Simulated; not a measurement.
# CH₅BO: a spread of methods and bases

Aim: run CH₅BO under a spread of inputs, and see what each costs and gives.

Program: an electronic-structure code, Gaussian basis. Level of theory: the settings change from run to run. These are calculated values, not measurements.

### Step 1. The molecule

The geometry comes from an earlier relaxation with PBE0-D4 in a triple-zeta def2 set; it is a stationary point, not always the lowest conformer.

SMILES `BCO`, 8 atoms, charge 0, spin multiplicity 1.

Atoms are counted from 1 here; the program's logs count them from 0.

Bond lengths: B1–C2 1.551 Å, B1–H4 1.194 Å, B1–H5 1.199 Å, C2–O3 1.498 Å, C2–H6 1.086 Å, C2–H7 1.085 Å, O3–H8 0.963 Å. Angles: C2–B1–H4 120.0°, C2–B1–H5 118.4°, H4–B1–H5 120.9°, B1–C2–O3 66.6°, B1–C2–H6 122.7°, B1–C2–H7 122.4°, O3–C2–H6 111.1°, O3–C2–H7 107.4°, H6–C2–H7 112.9°, C2–O3–H8 108.9°.

Coordinates:

```xyz
8

B    -0.5137    0.3025   -0.6637
C     0.5966    0.3512    0.4185
O     0.2283   -1.0420    0.0077
H    -0.2245    0.3820   -1.8192
H    -1.6581    0.3518   -0.3099
H     0.3838    0.5176    1.4708
H     1.6430    0.4963    0.1717
H    -0.3634   -1.4165    0.6682
```

### Step 2. wB97M-V/def2-SVPD

Options: charge -1, multiplicity 2.

The input, in.yaml:

```yaml
crystal:
  periodic: [false, false, false]
  atoms:
    - {symbol: B, position_ang: [-0.513745, 0.302488, -0.663666]}
    - {symbol: C, position_ang: [0.596617, 0.351170, 0.418547]}
    - {symbol: O, position_ang: [0.228310, -1.042019, 0.007726]}
    - {symbol: H, position_ang: [-0.224461, 0.381965, -1.819190]}
    - {symbol: H, position_ang: [-1.658071, 0.351807, -0.309892]}
    - {symbol: H, position_ang: [0.383828, 0.517622, 1.470816]}
    - {symbol: H, position_ang: [1.642989, 0.496275, 0.171740]}
    - {symbol: H, position_ang: [-0.363367, -1.416507, 0.668220]}
basis:
  gaussian: {orbitals: def2-SVPD}
total_charge: -1
magnetization: {spin_polarized: true, initial_magnetization: 1}
hamiltonian: {xc: {name: wB97M-V}}
output: {forces: true}
```

Run with:

```sh
$ dft run in.yaml --threads 2 --pin off --events-out ev --progress --plain --max-ram 4352MiB
```

What it wrote (excerpt; [...] marks lines left out):

```text
Functional definition: wB97M-V
  name "wB97M-V"
  cite "Mardirossian & Head-Gordon, J. Chem. Phys. 144, 214110 (2016) doi:10.1063/1.4952647"
  cite "Becke, J. Chem. Phys. 107, 8554 (1997) doi:10.1063/1.475007"
  cite "Vydrov & Van Voorhis, J. Chem. Phys. 133, 244103 (2010) doi:10.1063/1.3521275"
  # Of w^i u^j: cxij and so on, Table III.
[...]
  gx(w, u) = 1 - cx + cx01*u + cx10*w
  gss(w, u) = css00 + css04*u^4 + css10*w + css20*w^2 + css43*w^4*u^3
  gos(w, u) = cos00 + cos10*w + (cos20 + cos21*u)*w^2 + (cos60 + cos61*u)*w^6
[...]
      + integral(e_c_pw_mod_opposite_spin*gos(b97_w_opposite, b97_u_opposite)) + vv10(b, c)
833 factors; their error is unknown
360 factors; integrals over basis functions are off by at most 5.3e-6 eV
[...]
mean field -3834.66360575 eV, -140.9212882830 hartree, gradient 7.5e-6 eV, S^2 0.750558; 4 other end points of the search recorded, 0 dependent functions left out
[...]
reference -3834.66364958 eV, -140.9212898937 hartree; 13, 12 occupied and 90, 91 virtual orbitals, 833 factors
Total energy: -3834.66364958 eV, -140.9212898937 hartree
Atom 0 at    -0.513745     0.302488    -0.663666 Å, force     0.128523    -0.532457     0.274084 eV/Å
Atom 1 at     0.596617     0.351170     0.418547 Å, force     0.062596     0.150787    -0.406711 eV/Å
Atom 2 at     0.228310    -1.042019     0.007726 Å, force     1.227756     1.258060    -1.586386 eV/Å
Atom 3 at    -0.224461     0.381965    -1.819190 Å, force     0.051153     0.198195    -0.365965 eV/Å
Atom 4 at    -1.658071     0.351807    -0.309892 Å, force    -0.174286     0.224024    -0.039430 eV/Å
Atom 5 at     0.383828     0.517622     1.470816 Å, force    -0.150745    -0.078685     0.363725 eV/Å
Atom 6 at     1.642989     0.496275     0.171740 Å, force     0.288856     0.093824    -0.060113 eV/Å
Atom 7 at    -0.363367    -1.416507     0.668220 Å, force    -1.433853    -1.313747     1.820796 eV/Å
Dipole moment:     0.600388     0.712232    -0.109302 e Å
```

Run time: 15 s. Hardware: 2 threads of Arm Neoverse V2, shared host; peak memory 0.34 GiB.

Largest force 2.664 eV/Å, ⟨S²⟩ 0.751.

### Step 3. B3LYP5/def2-SVP

Set apart from the defaults: multiplicity 3, restricted open-shell orbitals, atoms shaken by 0.08 Å, finite nuclei, the search for lower states set to light.

The input, in.yaml:

```yaml
crystal:
  periodic: [false, false, false]
  atoms:
    - {symbol: B, position_ang: [-0.624941, 0.323979, -0.675511]}
    - {symbol: C, position_ang: [0.598906, 0.291445, 0.466820]}
    - {symbol: O, position_ang: [0.332065, -1.173569, 0.113864]}
    - {symbol: H, position_ang: [-0.174279, 0.471737, -1.855552]}
    - {symbol: H, position_ang: [-1.534878, 0.249616, -0.344918]}
    - {symbol: H, position_ang: [0.443601, 0.642285, 1.621690]}
    - {symbol: H, position_ang: [1.533380, 0.482855, 0.235208]}
    - {symbol: H, position_ang: [-0.286220, -1.333871, 0.483812]}
basis:
  gaussian: {orbitals: def2-SVP, nuclear_model: gaussian}
magnetization: {spin_polarized: false, initial_magnetization: 2}
hamiltonian: {xc: {name: B3LYP5}}
scf: {lower_state_search: light}
output: {forces: true}
```

Same command.

What it wrote (excerpt; [...] marks lines left out):

```text
Functional definition: B3LYP5
  name "B3LYP5"
  cite "Stephens, Devlin, Chabalowski & Frisch, J. Phys. Chem. 98, 11623 (1994) doi:10.1021/j100096a001"
  cite "Becke, Phys. Rev. A 38, 3098 (1988) doi:10.1103/PhysRevA.38.3098"
  cite "Lee, Yang & Parr, Phys. Rev. B 37, 785 (1988) doi:10.1103/PhysRevB.37.785"
  cite "Vosko, Wilk & Nusair, Can. J. Phys. 58, 1200 (1980) doi:10.1139/p80-159"
[...]
673 factors; integrals over basis functions are off by at most 1.2e-3 eV
[...]
mean field -3825.92261277 eV, -140.6000627159 hartree, gradient 4.2e-5 eV, S^2 2.000000; 0 other end points of the search recorded, 0 dependent functions left out
[...]
reference -3825.92282284 eV, -140.6000704358 hartree; 13, 11 occupied and 54, 56 virtual orbitals, 673 factors
Total energy: -3825.92282284 eV, -140.6000704358 hartree
Atom 0 at    -0.624941     0.323979    -0.675511 Å, force     7.260699     3.640815    -5.908833 eV/Å
Atom 1 at     0.598906     0.291445     0.466820 Å, force    -4.445569    -2.990527     3.308487 eV/Å
Atom 2 at     0.332065    -1.173569     0.113864 Å, force    26.015497     5.625718   -11.539905 eV/Å
Atom 3 at    -0.174279     0.471737    -1.855552 Å, force    -0.059698     0.254032     1.345991 eV/Å
Atom 4 at    -1.534878     0.249616    -0.344918 Å, force    -9.381770    -0.588188     3.407707 eV/Å
Atom 5 at     0.443601     0.642285     1.621690 Å, force    -0.639717    -0.804524    -2.732916 eV/Å
Atom 6 at     1.533380     0.482855     0.235208 Å, force     5.052505     1.186723    -2.050844 eV/Å
Atom 7 at    -0.286220    -1.333871     0.483812 Å, force   -23.801947    -6.324049    14.170313 eV/Å
Dipole moment:     0.340033    -0.134408     0.603869 e Å
```

It took 1.8 s on 2 threads of Arm Neoverse V2, shared host.

Largest force 29.011 eV/Å, dipole 3.39 D.

### Step 4. r2SCAN0/def2-TZVP

Set apart from the defaults: density fitting with def2-universal-jkfit, D4 dispersion.

The input, in.yaml:

```yaml
crystal:
  periodic: [false, false, false]
  atoms:
    - {symbol: B, position_ang: [-0.513745, 0.302488, -0.663666]}
    - {symbol: C, position_ang: [0.596617, 0.351170, 0.418547]}
    - {symbol: O, position_ang: [0.228310, -1.042019, 0.007726]}
    - {symbol: H, position_ang: [-0.224461, 0.381965, -1.819190]}
    - {symbol: H, position_ang: [-1.658071, 0.351807, -0.309892]}
    - {symbol: H, position_ang: [0.383828, 0.517622, 1.470816]}
    - {symbol: H, position_ang: [1.642989, 0.496275, 0.171740]}
    - {symbol: H, position_ang: [-0.363367, -1.416507, 0.668220]}
basis:
  gaussian: {orbitals: def2-TZVP, fitting: {mean_field: def2-universal-jkfit}}
hamiltonian: {xc: {name: r2SCAN0}, dispersion: d4}
output: {forces: true}
```

Same command.

What it wrote (excerpt; [...] marks lines left out):

```text
Functional definition: r2SCAN0
  name "r2SCAN0"
  cite "Bursch, Neugebauer, Ehlert & Grimme, J. Chem. Phys. 156, 134105 (2022) doi:10.1063/5.0086040"
  cite "Furness, Kaplan, Ning, Perdew & Sun, J. Phys. Chem. Lett. 11, 8208 (2020) doi:10.1021/acs.jpclett.0c02405"
  cite "Furness, Kaplan, Ning, Perdew & Sun, J. Phys. Chem. Lett. 11, 9248 (2020) doi:10.1021/acs.jpclett.0c03077"
  parent r2scan
[...]
317 factors; integrals over basis functions are off by at most 8.8e-1 eV
[...]
mean field -3839.59588276 eV, -141.1025461199 hartree, gradient 2.3e-5 eV, S^2 0.000000; 0 other end points of the search recorded, 0 dependent functions left out
[...]
reference -3839.59589179 eV, -141.1025464517 hartree; 12, 12 occupied and 111, 111 virtual orbitals, 317 factors
Total energy: -3839.62017904 eV, -141.1034389917 hartree
Atom 0 at    -0.513745     0.302488    -0.663666 Å, force     0.004780     0.004070    -0.010004 eV/Å
Atom 1 at     0.596617     0.351170     0.418547 Å, force     0.045561     0.056953     0.030857 eV/Å
Atom 2 at     0.228310    -1.042019     0.007726 Å, force    -0.160286    -0.037527     0.183640 eV/Å
Atom 3 at    -0.224461     0.381965    -1.819190 Å, force    -0.024484    -0.010138     0.114058 eV/Å
Atom 4 at    -1.658071     0.351807    -0.309892 Å, force     0.109198    -0.012058    -0.028781 eV/Å
Atom 5 at     0.383828     0.517622     1.470816 Å, force     0.030668    -0.049549    -0.158970 eV/Å
Atom 6 at     1.642989     0.496275     0.171740 Å, force    -0.163407    -0.042113     0.036811 eV/Å
Atom 7 at    -0.363367    -1.416507     0.668220 Å, force     0.157970     0.090362    -0.167611 eV/Å
Dipole moment:     0.092768    -0.187943     0.507815 e Å
```

It took 2.1 s on 2 threads of Arm Neoverse V2, shared host.

Largest force 0.247 eV/Å, dipole 2.64 D.

### Step 5. B2GP-PLYP/6-31G*

This run has unrestricted orbitals, a grid of angular degree 47, the search for lower states set to full.

Edit in.yaml of step 4 so:

```diff
@@ -12,4 +12,6 @@
 basis:
-  gaussian: {orbitals: def2-TZVP, fitting: {mean_field: def2-universal-jkfit}}
-hamiltonian: {xc: {name: r2SCAN0}, dispersion: d4}
+  gaussian: {orbitals: "6-31G*", final_grid: {core_spheres: 20, valence_spheres: 16, degree: 47}}
+magnetization: {spin_polarized: true, initial_magnetization: 0}
+hamiltonian: {xc: {name: B2GP-PLYP}}
+scf: {lower_state_search: full}
 output: {forces: true}
```

Same command.

What it wrote (excerpt; [...] marks lines left out):

```text
Functional definition: B2GP-PLYP
  name "B2GP-PLYP"
  cite "Karton, Tarnopolsky, Lamère, Schatz & Martin, J. Phys. Chem. A 112, 12868 (2008) doi:10.1021/jp801805p"
  cite "Becke, Phys. Rev. A 38, 3098 (1988) doi:10.1103/PhysRevA.38.3098"
  cite "Lee, Yang & Parr, Phys. Rev. B 37, 785 (1988) doi:10.1103/PhysRevB.37.785"
[...]
571 factors; integrals over basis functions are off by at most 7.1e-4 eV
[...]
mean field -3830.65728344 eV, -140.7740586538 hartree, gradient 2.7e-6 eV, S^2 0.000000; 0 other end points of the search recorded, 0 dependent functions left out
3 core orbitals not correlated: weight in the atoms' cores, before any rotation towards them, 1.000 or more for the frozen orbitals, at most 0.000 for the correlated occupied ones
reference -3830.65736636 eV, -140.7740617010 hartree; 9, 9 occupied and 43, 43 virtual orbitals, 571 factors
second order -12.45382380 eV of doubles, -0.00000000 eV of singles
[...]
Total energy: -3835.14074293 eV, -140.9388227509 hartree
Atom 0 at    -0.513745     0.302488    -0.663666 Å, force    -0.228052     0.173897    -0.230914 eV/Å
Atom 1 at     0.596617     0.351170     0.418547 Å, force     0.152366     0.375987     0.140183 eV/Å
Atom 2 at     0.228310    -1.042019     0.007726 Å, force     0.251168    -0.361109    -0.205587 eV/Å
Atom 3 at    -0.224461     0.381965    -1.819190 Å, force    -0.035205     0.009051     0.089584 eV/Å
Atom 4 at    -1.658071     0.351807    -0.309892 Å, force     0.079234     0.003880    -0.039376 eV/Å
Atom 5 at     0.383828     0.517622     1.470816 Å, force     0.036593    -0.023595    -0.023881 eV/Å
Atom 6 at     1.642989     0.496275     0.171740 Å, force    -0.047263    -0.035484     0.034626 eV/Å
Atom 7 at    -0.363367    -1.416507     0.668220 Å, force    -0.208842    -0.142627     0.235367 eV/Å
Dipole moment:     0.085683    -0.190298     0.530900 e Å
```

Wall time 5.5 s (2 threads of Arm Neoverse V2, shared host).

Largest force 0.486 eV/Å, dipole 2.74 D, ⟨S²⟩ 0.000.

### Step 6. wB97M-V/pcseg-2

Set apart from the defaults: charge -1, multiplicity 2.

Edit in.yaml of step 5 so:

```diff
@@ -12,6 +12,6 @@
 basis:
-  gaussian: {orbitals: "6-31G*", final_grid: {core_spheres: 20, valence_spheres: 16, degree: 47}}
-magnetization: {spin_polarized: true, initial_magnetization: 0}
-hamiltonian: {xc: {name: B2GP-PLYP}}
-scf: {lower_state_search: full}
+  gaussian: {orbitals: pcseg-2}
+total_charge: -1
+magnetization: {spin_polarized: true, initial_magnetization: 1}
+hamiltonian: {xc: {name: wB97M-V}}
 output: {forces: true}
```

The command is unchanged.

What it wrote (excerpt; [...] marks lines left out):

```text
Functional definition: wB97M-V
  name "wB97M-V"
  cite "Mardirossian & Head-Gordon, J. Chem. Phys. 144, 214110 (2016) doi:10.1063/1.4952647"
  cite "Becke, J. Chem. Phys. 107, 8554 (1997) doi:10.1063/1.475007"
  cite "Vydrov & Van Voorhis, J. Chem. Phys. 133, 244103 (2010) doi:10.1063/1.3521275"
  # Of w^i u^j: cxij and so on, Table III.
[...]
  gx(w, u) = 1 - cx + cx01*u + cx10*w
  gss(w, u) = css00 + css04*u^4 + css10*w + css20*w^2 + css43*w^4*u^3
  gos(w, u) = cos00 + cos10*w + (cos20 + cos21*u)*w^2 + (cos60 + cos61*u)*w^6
[...]
      + integral(e_c_pw_mod_opposite_spin*gos(b97_w_opposite, b97_u_opposite)) + vv10(b, c)
752 factors; their error is unknown
218 factors; integrals over basis functions are off by at most 9.3e-6 eV
[...]
mean field -3838.87936917 eV, -141.0762147309 hartree, gradient 1.4e-5 eV, S^2 0.750744; 4 other end points of the search recorded, 0 dependent functions left out
[...]
reference -3838.87941615 eV, -141.0762164576 hartree; 13, 12 occupied and 147, 148 virtual orbitals, 752 factors
Total energy: -3838.87941615 eV, -141.0762164576 hartree
Atom 0 at    -0.513745     0.302488    -0.663666 Å, force     0.147434    -0.178036     0.195970 eV/Å
Atom 1 at     0.596617     0.351170     0.418547 Å, force     0.164565     0.465831    -0.373144 eV/Å
Atom 2 at     0.228310    -1.042019     0.007726 Å, force     1.422468     0.978295    -1.803658 eV/Å
Atom 3 at    -0.224461     0.381965    -1.819190 Å, force     0.012352     0.123942    -0.193157 eV/Å
Atom 4 at    -1.658071     0.351807    -0.309892 Å, force    -0.046258     0.167088    -0.072117 eV/Å
Atom 5 at     0.383828     0.517622     1.470816 Å, force    -0.113101    -0.237234     0.103604 eV/Å
Atom 6 at     1.642989     0.496275     0.171740 Å, force    -0.009470     0.051916     0.031087 eV/Å
Atom 7 at    -0.363367    -1.416507     0.668220 Å, force    -1.577992    -1.371802     2.111415 eV/Å
Dipole moment:     0.636817     0.509051    -0.213831 e Å
```

Run time: 17 s. Hardware: 2 threads of Arm Neoverse V2, shared host; peak memory 0.45 GiB.

Largest force 2.972 eV/Å, ⟨S²⟩ 0.751.

[end of part 1 of 2]
